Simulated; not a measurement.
# CHN with CH2F2: structure and interaction energy, part 2 of 4

Gaussian basis. Earlier steps stand in the parts before.

## 8. wB97X-V/def2-TZVPPD

The inputs:

ab/in.yaml

```yaml
crystal:
  periodic: [false, false, false]
  atoms:
    - {symbol: C, position_ang: [-0.064211, 0.061340, -2.176597]}
    - {symbol: N, position_ang: [0.891083, -0.566436, -2.100027]}
    - {symbol: H, position_ang: [-0.956639, 0.646920, -2.232625]}
    - {symbol: F, position_ang: [0.589054, 1.048580, 1.789858]}
    - {symbol: C, position_ang: [0.059667, -0.098569, 1.312175]}
    - {symbol: F, position_ang: [-1.084237, 0.207939, 0.645863]}
    - {symbol: H, position_ang: [0.761265, -0.551290, 0.608264]}
    - {symbol: H, position_ang: [-0.195981, -0.748383, 2.152989]}
basis:
  gaussian: {orbitals: "def2-TZVPPD.json"}
hamiltonian: {xc: {name: wB97X-V}}
```

a/in.yaml

```yaml
crystal:
  periodic: [false, false, false]
  atoms:
    - {symbol: C, position_ang: [-0.064211, 0.061340, -2.176597]}
    - {symbol: N, position_ang: [0.891083, -0.566436, -2.100027]}
    - {symbol: H, position_ang: [-0.956639, 0.646920, -2.232625]}
basis:
  gaussian:
    orbitals: "def2-TZVPPD.json"
    ghost_atoms:
      - {symbol: F, position_ang: [0.589054, 1.048580, 1.789858]}
      - {symbol: C, position_ang: [0.059667, -0.098569, 1.312175]}
      - {symbol: F, position_ang: [-1.084237, 0.207939, 0.645863]}
      - {symbol: H, position_ang: [0.761265, -0.551290, 0.608264]}
      - {symbol: H, position_ang: [-0.195981, -0.748383, 2.152989]}
hamiltonian: {xc: {name: wB97X-V}}
```

b/in.yaml

```yaml
crystal:
  periodic: [false, false, false]
  atoms:
    - {symbol: F, position_ang: [0.589054, 1.048580, 1.789858]}
    - {symbol: C, position_ang: [0.059667, -0.098569, 1.312175]}
    - {symbol: F, position_ang: [-1.084237, 0.207939, 0.645863]}
    - {symbol: H, position_ang: [0.761265, -0.551290, 0.608264]}
    - {symbol: H, position_ang: [-0.195981, -0.748383, 2.152989]}
basis:
  gaussian:
    orbitals: "def2-TZVPPD.json"
    ghost_atoms:
      - {symbol: C, position_ang: [-0.064211, 0.061340, -2.176597]}
      - {symbol: N, position_ang: [0.891083, -0.566436, -2.100027]}
      - {symbol: H, position_ang: [-0.956639, 0.646920, -2.232625]}
hamiltonian: {xc: {name: wB97X-V}}
```

The same command starts each run, in its folder.

The run is started by

```
$ dft run in.yaml --threads 4 --pin off --events-out ev --progress --plain --max-ram 9574MiB
```

ab printed (excerpt; [...] marks lines left out):

```text
Functional definition: wB97X-V
  name "wB97X-V"
  cite "Mardirossian & Head-Gordon, Phys. Chem. Chem. Phys. 16, 9904 (2014) doi:10.1039/C3CP54374A"
  cite "Becke, J. Chem. Phys. 107, 8554 (1997) doi:10.1063/1.475007"
  cite "Vydrov & Van Voorhis, J. Chem. Phys. 133, 244103 (2010) doi:10.1063/1.3521275"
[...]
      + integral(e_c_pw_opposite_spin*poly(b97_u_opposite, cos0, cos1)) + vv10(b, c)
1098 factors; their error is unknown
315 factors; integrals over basis functions are off by at most 2.4e-5 eV
[...]
mean field -9046.43362234 eV, -332.4503037282 hartree, gradient 2.2e-5 eV, S^2 0.000000; 0 other end points of the search recorded, 0 dependent functions left out
reference -9046.43361973 eV, -332.4503036323 hartree; 20, 20 occupied and 222, 222 virtual orbitals, 1098 factors
Total energy: -9046.43361973 eV, -332.4503036323 hartree
```

Log of a (excerpt; [...] marks lines left out):

```text
[... 5 set-up lines as earlier in the session ...]
[...]
      + integral(e_c_pw_opposite_spin*poly(b97_u_opposite, cos0, cos1)) + vv10(b, c)
1056 factors; their error is unknown
312 factors; integrals over basis functions are off by at most 4.0e-5 eV
[...]
mean field -2542.36516875 eV, -93.4301966745 hartree, gradient 6.2e-5 eV, S^2 0.000000; 0 other end points of the search recorded, 0 dependent functions left out
reference -2542.36516715 eV, -93.4301966158 hartree; 7, 7 occupied and 235, 235 virtual orbitals, 1056 factors
Total energy: -2542.36516715 eV, -93.4301966158 hartree
```

b printed (excerpt; [...] marks lines left out):

```text
[... 5 set-up lines as earlier in the session ...]
[...]
      + integral(e_c_pw_opposite_spin*poly(b97_u_opposite, cos0, cos1)) + vv10(b, c)
1071 factors; their error is unknown
311 factors; integrals over basis functions are off by at most 4.0e-5 eV
[...]
mean field -6503.94466465 eV, -239.0155578938 hartree, gradient 1.5e-5 eV, S^2 0.000000; 0 other end points of the search recorded, 0 dependent functions left out
reference -6503.94466244 eV, -239.0155578127 hartree; 13, 13 occupied and 229, 229 virtual orbitals, 1071 factors
Total energy: -6503.94466244 eV, -239.0155578127 hartree
```

They took 8 s (ab), 3.9 s (a), 4.8 s (b) on 4 threads of Arm Neoverse V1, shared host; peak memory 0.53 GiB.

Interaction energy, ab − a − b: -2.85 kcal/mol.

## 9. wB97M-V/def2-TZVPPD

The same edit goes into each in.yaml of step 8 (ab, a, b):

```diff
-hamiltonian: {xc: {name: wB97X-V}}
+hamiltonian: {xc: {name: wB97M-V}}
```

The same command starts each run, in its folder.

The run is started by

```
$ dft run in.yaml --threads 4 --pin off --events-out ev --progress --plain --max-ram 9574MiB
```

ab printed (excerpt; [...] marks lines left out):

```text
Functional definition: wB97M-V
  name "wB97M-V"
  cite "Mardirossian & Head-Gordon, J. Chem. Phys. 144, 214110 (2016) doi:10.1063/1.4952647"
[... 2 set-up lines as earlier in the session ...]
  # Of w^i u^j: cxij and so on, Table III.
[...]
  gx(w, u) = 1 - cx + cx01*u + cx10*w
[...]
      + integral(e_c_pw_mod_opposite_spin*gos(b97_w_opposite, b97_u_opposite)) + vv10(b, c)
1098 factors; their error is unknown
315 factors; integrals over basis functions are off by at most 2.4e-5 eV
[...]
mean field -9046.78000482 eV, -332.4630330494 hartree, gradient 2.5e-5 eV, S^2 0.000000; 0 other end points of the search recorded, 0 dependent functions left out
reference -9046.78007008 eV, -332.4630354477 hartree; 20, 20 occupied and 222, 222 virtual orbitals, 1098 factors
Total energy: -9046.78007008 eV, -332.4630354477 hartree
```

Output in a (excerpt; [...] marks lines left out):

```text
[... 5 set-up lines as earlier in the session ...]
  # Of w^i u^j: cxij and so on, Table III.
[...]
  gx(w, u) = 1 - cx + cx01*u + cx10*w
[...]
      + integral(e_c_pw_mod_opposite_spin*gos(b97_w_opposite, b97_u_opposite)) + vv10(b, c)
1056 factors; their error is unknown
312 factors; integrals over basis functions are off by at most 4.0e-5 eV
[...]
mean field -2542.44563908 eV, -93.4331539048 hartree, gradient 5.9e-5 eV, S^2 0.000000; 0 other end points of the search recorded, 0 dependent functions left out
reference -2542.44568066 eV, -93.4331554326 hartree; 7, 7 occupied and 235, 235 virtual orbitals, 1056 factors
Total energy: -2542.44568066 eV, -93.4331554326 hartree
```

Output in b (excerpt; [...] marks lines left out):

```text
[... 5 set-up lines as earlier in the session ...]
  # Of w^i u^j: cxij and so on, Table III.
[...]
  gx(w, u) = 1 - cx + cx01*u + cx10*w
[...]
      + integral(e_c_pw_mod_opposite_spin*gos(b97_w_opposite, b97_u_opposite)) + vv10(b, c)
1071 factors; their error is unknown
311 factors; integrals over basis functions are off by at most 4.0e-5 eV
[...]
mean field -6504.21323534 eV, -239.0254276847 hartree, gradient 1.6e-5 eV, S^2 0.000000; 0 other end points of the search recorded, 0 dependent functions left out
reference -6504.21329072 eV, -239.0254297199 hartree; 13, 13 occupied and 229, 229 virtual orbitals, 1071 factors
Total energy: -6504.21329072 eV, -239.0254297199 hartree
```

Times: 9.5 s (ab), 4.8 s (a), 5.5 s (b) on 4 threads of Arm Neoverse V1, shared host; peak memory 0.55 GiB.

E(ab) − E(a) − E(b) = -2.79 kcal/mol.

## 10. B2PLYP/def2-TZVPPD

Each input of step 9 (ab, a, b) changes in the same lines:

```diff
-hamiltonian: {xc: {name: wB97M-V}}
+hamiltonian: {xc: {name: B2PLYP}}
```

One command serves all of them, each in its own folder.

The run is started by

```
$ dft run in.yaml --threads 4 --pin off --events-out ev --progress --plain --max-ram 9574MiB
```

ab printed (excerpt; [...] marks lines left out):

```text
Functional definition: B2PLYP
  name "B2PLYP"
  cite "Grimme, J. Chem. Phys. 124, 034108 (2006) doi:10.1063/1.2148954"
[... 2 set-up lines as earlier in the session ...]
[...]
1481 factors; integrals over basis functions are off by at most 8.9e-4 eV
[...]
mean field -9034.73111414 eV, -332.0202444840 hartree, gradient 4.2e-6 eV, S^2 0.000000; 0 other end points of the search recorded, 0 dependent functions left out
5 core orbitals not correlated: weight in the atoms' cores, before any rotation towards them, 1.000 or more for the frozen orbitals, at most 0.000 for the correlated occupied ones
reference -9034.73129084 eV, -332.0202509774 hartree; 15, 15 occupied and 222, 222 virtual orbitals, 1481 factors
second order -33.46282879 eV of doubles, -0.00000000 eV of singles
Total energy: -9043.76625461 eV, -332.3522797719 hartree
```

Log of a (excerpt; [...] marks lines left out):

```text
[... 5 set-up lines as earlier in the session ...]
[...]
1473 factors; integrals over basis functions are off by at most 8.9e-4 eV
[...]
mean field -2538.22794116 eV, -93.2781563651 hartree, gradient 6.0e-6 eV, S^2 0.000000; 0 other end points of the search recorded, 0 dependent functions left out
2 core orbitals not correlated: weight in the atoms' cores, before any rotation towards them, 1.000 or more for the frozen orbitals, at most 0.000 for the correlated occupied ones
reference -2538.22806037 eV, -93.2781607457 hartree; 5, 5 occupied and 235, 235 virtual orbitals, 1473 factors
second order -11.65651784 eV of doubles, -0.00000000 eV of singles
Total energy: -2541.37532018 eV, -93.3938204107 hartree
```

Output in b (excerpt; [...] marks lines left out):

```text
[... 5 set-up lines as earlier in the session ...]
[...]
1482 factors; integrals over basis functions are off by at most 9.1e-4 eV
[...]
mean field -6496.43030015 eV, -238.7394100918 hartree, gradient 3.4e-6 eV, S^2 0.000000; 0 other end points of the search recorded, 0 dependent functions left out
3 core orbitals not correlated: weight in the atoms' cores, before any rotation towards them, 1.000 or more for the frozen orbitals, at most 0.000 for the correlated occupied ones
reference -6496.43043768 eV, -238.7394151462 hartree; 10, 10 occupied and 229, 229 virtual orbitals, 1482 factors
second order -21.75193535 eV of doubles, -0.00000000 eV of singles
Total energy: -6502.30346023 eV, -238.9552447438 hartree
```

Times: 7.5 s (ab), 4 s (a), 4.4 s (b) on 4 threads of Arm Neoverse V1, shared host; peak memory 0.62 GiB.

Interaction energy, ab − a − b: -2.02 kcal/mol.

## 11. BLYP-D4/def2-TZVPPD

Each input of step 10 (ab, a, b) changes in the same lines:

```diff
-hamiltonian: {xc: {name: B2PLYP}}
+hamiltonian: {xc: {name: BLYP}, dispersion: d4}
```

The same command starts each run, in its folder.

The run is started by

```
$ dft run in.yaml --threads 4 --pin off --events-out ev --progress --plain --max-ram 9574MiB
```

Output in ab (excerpt; [...] marks lines left out):

```text
Functional definition: BLYP
  name "BLYP"
[... 2 set-up lines as earlier in the session ...]
[...]
1098 factors; their error is unknown
[...]
mean field -9048.02592808 eV, -332.5088198846 hartree, gradient 7.8e-5 eV, S^2 0.000000; 0 other end points of the search recorded, 0 dependent functions left out
reference -9048.02631620 eV, -332.5088341477 hartree; 20, 20 occupied and 222, 222 virtual orbitals, 1098 factors
Total energy: -9048.22313960 eV, -332.5160672742 hartree
```

Output in a (excerpt; [...] marks lines left out):

```text
[... 4 set-up lines as earlier in the session ...]
[...]
1056 factors; their error is unknown
[...]
mean field -2542.73820326 eV, -93.4439054400 hartree, gradient 4.8e-5 eV, S^2 0.000000; 0 other end points of the search recorded, 0 dependent functions left out
reference -2542.73846376 eV, -93.4439150133 hartree; 7, 7 occupied and 235, 235 virtual orbitals, 1056 factors
Total energy: -2542.78239321 eV, -93.4455293906 hartree
```

Log of b (excerpt; [...] marks lines left out):

```text
[... 4 set-up lines as earlier in the session ...]
[...]
1071 factors; their error is unknown
[...]
mean field -6505.24889591 eV, -239.0634875088 hartree, gradient 2.6e-5 eV, S^2 0.000000; 0 other end points of the search recorded, 0 dependent functions left out
reference -6505.24921230 eV, -239.0634991359 hartree; 13, 13 occupied and 229, 229 virtual orbitals, 1071 factors
Total energy: -6505.33656388 eV, -239.0667092473 hartree
```

Wall times: 2.2 s (ab), 1.4 s (a), 1.6 s (b) on 4 threads of Arm Neoverse V1, shared host.

Interaction energy, ab − a − b: -2.40 kcal/mol.

## 12. revPBE-D4/def2-TZVPPD

Each input of step 11 (ab, a, b) changes in the same lines:

```diff
-hamiltonian: {xc: {name: BLYP}, dispersion: d4}
+hamiltonian: {xc: {name: revPBE}, dispersion: d4}
```

One command serves all of them, each in its own folder.

The run is started by

```
$ dft run in.yaml --threads 4 --pin off --events-out ev --progress --plain --max-ram 9574MiB
```

ab printed (excerpt; [...] marks lines left out):

```text
Functional definition: revPBE
  name "revPBE"
  cite "Zhang & Yang, Phys. Rev. Lett. 80, 890 (1998) doi:10.1103/PhysRevLett.80.890"
[... 1 set-up line as earlier in the session ...]
[...]
1098 factors; their error is unknown
[...]
mean field -9046.60551590 eV, -332.4566206998 hartree, gradient 5.3e-5 eV, S^2 0.000000; 0 other end points of the search recorded, 0 dependent functions left out
reference -9046.60558467 eV, -332.4566232270 hartree; 20, 20 occupied and 222, 222 virtual orbitals, 1098 factors
Total energy: -9046.91246580 eV, -332.4679009008 hartree
```

Output in a (excerpt; [...] marks lines left out):

```text
[... 4 set-up lines as earlier in the session ...]
[...]
1056 factors; their error is unknown
[...]
mean field -2542.61724321 eV, -93.4394602403 hartree, gradient 4.6e-5 eV, S^2 0.000000; 0 other end points of the search recorded, 0 dependent functions left out
reference -2542.61728660 eV, -93.4394618346 hartree; 7, 7 occupied and 235, 235 virtual orbitals, 1056 factors
Total energy: -2542.69189880 eV, -93.4422037823 hartree
```

b printed (excerpt; [...] marks lines left out):

```text
[... 4 set-up lines as earlier in the session ...]
[...]
1071 factors; their error is unknown
[...]
mean field -6503.96207091 eV, -239.0161975622 hartree, gradient 7.4e-5 eV, S^2 0.000000; 0 other end points of the search recorded, 0 dependent functions left out
reference -6503.96212988 eV, -239.0161997291 hartree; 13, 13 occupied and 229, 229 virtual orbitals, 1071 factors
Total energy: -6504.12018725 eV, -239.0220082304 hartree
```

Times: 1.9 s (ab), 1.2 s (a), 1.4 s (b) on 4 threads of Arm Neoverse V1, shared host.

Interaction energy, ab − a − b: -2.31 kcal/mol.

## 13. B97M-V/def2-TZVPPD

Each input of step 12 (ab, a, b) changes in the same lines:

```diff
-hamiltonian: {xc: {name: revPBE}, dispersion: d4}
+hamiltonian: {xc: {name: B97M-V}}
```

One command serves all of them, each in its own folder.

The run is started by

```
$ dft run in.yaml --threads 4 --pin off --events-out ev --progress --plain --max-ram 9574MiB
```

Output in ab (excerpt; [...] marks lines left out):

```text
Functional definition: B97M-V
  name "B97M-V"
  cite "Mardirossian & Head-Gordon, J. Chem. Phys. 142, 074111 (2015) doi:10.1063/1.4907719"
[... 2 set-up lines as earlier in the session ...]
  # Of w^i u^j: cxij and so on, Table III.
[...]
  gx(w, u) = cx00 + cx01*u + cx02*u^2 + (cx10 + cx11*u)*w
[...]
  gos(w, u) = cos00 + cos01*u + cos03*u^3 + cos10*w + cos32*w^3*u^2
[...]
      + integral(e_c_pw_mod_opposite_spin*gos(b97_w_opposite, b97_u_opposite)) + vv10(b, c)
1098 factors; their error is unknown
[...]
mean field -9047.10436272 eV, -332.4749529822 hartree, gradient 4.5e-5 eV, S^2 0.000000; 0 other end points of the search recorded, 0 dependent functions left out
reference -9047.10443941 eV, -332.4749558005 hartree; 20, 20 occupied and 222, 222 virtual orbitals, 1098 factors
Total energy: -9047.10443941 eV, -332.4749558005 hartree
```

Output in a (excerpt; [...] marks lines left out):

```text
[... 5 set-up lines as earlier in the session ...]
  # Of w^i u^j: cxij and so on, Table III.
[...]
  gx(w, u) = cx00 + cx01*u + cx02*u^2 + (cx10 + cx11*u)*w
[...]
  gos(w, u) = cos00 + cos01*u + cos03*u^3 + cos10*w + cos32*w^3*u^2
[...]
      + integral(e_c_pw_mod_opposite_spin*gos(b97_w_opposite, b97_u_opposite)) + vv10(b, c)
1056 factors; their error is unknown
[...]
mean field -2542.94271052 eV, -93.4514209431 hartree, gradient 3.0e-5 eV, S^2 0.000000; 0 other end points of the search recorded, 0 dependent functions left out
reference -2542.94275828 eV, -93.4514226984 hartree; 7, 7 occupied and 235, 235 virtual orbitals, 1056 factors
Total energy: -2542.94275828 eV, -93.4514226984 hartree
```

b printed (excerpt; [...] marks lines left out):

```text
[... 5 set-up lines as earlier in the session ...]
  # Of w^i u^j: cxij and so on, Table III.
[...]
  gx(w, u) = cx00 + cx01*u + cx02*u^2 + (cx10 + cx11*u)*w
[...]
  gos(w, u) = cos00 + cos01*u + cos03*u^3 + cos10*w + cos32*w^3*u^2
[...]
      + integral(e_c_pw_mod_opposite_spin*gos(b97_w_opposite, b97_u_opposite)) + vv10(b, c)
1071 factors; their error is unknown
[...]
mean field -6504.04572750 eV, -239.0192718852 hartree, gradient 3.5e-5 eV, S^2 0.000000; 0 other end points of the search recorded, 0 dependent functions left out
reference -6504.04579239 eV, -239.0192742699 hartree; 13, 13 occupied and 229, 229 virtual orbitals, 1071 factors
Total energy: -6504.04579239 eV, -239.0192742699 hartree
```

Times: 7.5 s (ab), 4.2 s (a), 6.5 s (b) on 4 threads of Arm Neoverse V1, shared host.

E(ab) − E(a) − E(b) = -2.67 kcal/mol.

## 14. HSE06-D4/def2-TZVPPD

Each input of step 13 (ab, a, b) changes in the same lines:

```diff
-hamiltonian: {xc: {name: B97M-V}}
+hamiltonian: {xc: hse06, dispersion: d4}
```

Each run has its own folder and the same command.

The run is started by

```
$ dft run in.yaml --threads 4 --pin off --events-out ev --progress --plain --max-ram 9574MiB
```

Output in ab (excerpt; [...] marks lines left out):

```text
Functional definition: HSE06
  name "HSE06"
  cite "Heyd, Scuseria & Ernzerhof, J. Chem. Phys. 118, 8207 (2003) doi:10.1063/1.1564060"
  cite "Krukau, Vydrov, Izmaylov & Scuseria, J. Chem. Phys. 125, 224106 (2006) doi:10.1063/1.2404663"
  cite "Heyd & Scuseria, J. Chem. Phys. 120, 7274 (2004) doi:10.1063/1.1668634"
  cite "Ernzerhof & Perdew, J. Chem. Phys. 109, 3313 (1998) doi:10.1063/1.476928"
[...]
1098 factors; their error is unknown
92 factors; integrals over basis functions are off by at most 3.6e-6 eV
[...]
mean field -9039.38291195 eV, -332.1911949005 hartree, gradient 3.1e-5 eV, S^2 0.000000; 0 other end points of the search recorded, 0 dependent functions left out
reference -9039.38296594 eV, -332.1911968844 hartree; 20, 20 occupied and 222, 222 virtual orbitals, 1098 factors
Total energy: -9039.45375268 eV, -332.1937982492 hartree
```

a printed (excerpt; [...] marks lines left out):

```text
[... 6 set-up lines as earlier in the session ...]
[...]
1056 factors; their error is unknown
89 factors; integrals over basis functions are off by at most 1.3e-5 eV
[...]
mean field -2539.94202326 eV, -93.3411477201 hartree, gradient 6.9e-5 eV, S^2 0.000000; 0 other end points of the search recorded, 0 dependent functions left out
reference -2539.94205634 eV, -93.3411489358 hartree; 7, 7 occupied and 235, 235 virtual orbitals, 1056 factors
Total energy: -2539.95575371 eV, -93.3416523051 hartree
```

Output in b (excerpt; [...] marks lines left out):

```text
[... 6 set-up lines as earlier in the session ...]
[...]
1071 factors; their error is unknown
90 factors; integrals over basis functions are off by at most 6.0e-6 eV
[...]
mean field -6499.35219083 eV, -238.8467875939 hartree, gradient 4.0e-5 eV, S^2 0.000000; 0 other end points of the search recorded, 0 dependent functions left out
reference -6499.35223589 eV, -238.8467892499 hartree; 13, 13 occupied and 229, 229 virtual orbitals, 1071 factors
Total energy: -6499.37907768 eV, -238.8477756674 hartree
```

They took 3 s (ab), 1.4 s (a), 1.8 s (b) on 4 threads of Arm Neoverse V1, shared host.

E(ab) − E(a) − E(b) = -2.74 kcal/mol.

(Part 2 of 4 ends here.)
